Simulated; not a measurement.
Task: TiAl (L1₀ or tetragonal B2, P4/mmm) is relaxed with plane-wave PAW PBEsol. What lattice parameters of the conventional cell result?

Result: a = 2.795 Å, c = 4.039 Å.

Measured, for comparison: c (Å) 4.077 [temperature not stated; as given in Rajendra R. Zope, Y. Mishin, Physical review. B, Condensed matter (2003), arXiv:cond-mat/0306298] against 4.039. The calculation is for a static lattice.

The PBEsol relaxation kept the symmetry of its start. No spin polarisation was allowed. Axis ratios of metals converge slowly with the k-mesh, so a and c are less sure than the volume.

Potentials: the earlier of the program's two PAW sets. The files were generated under PBE; for other functionals the program regenerates the frozen cores, and for LDA and PBEsol the local potential too.
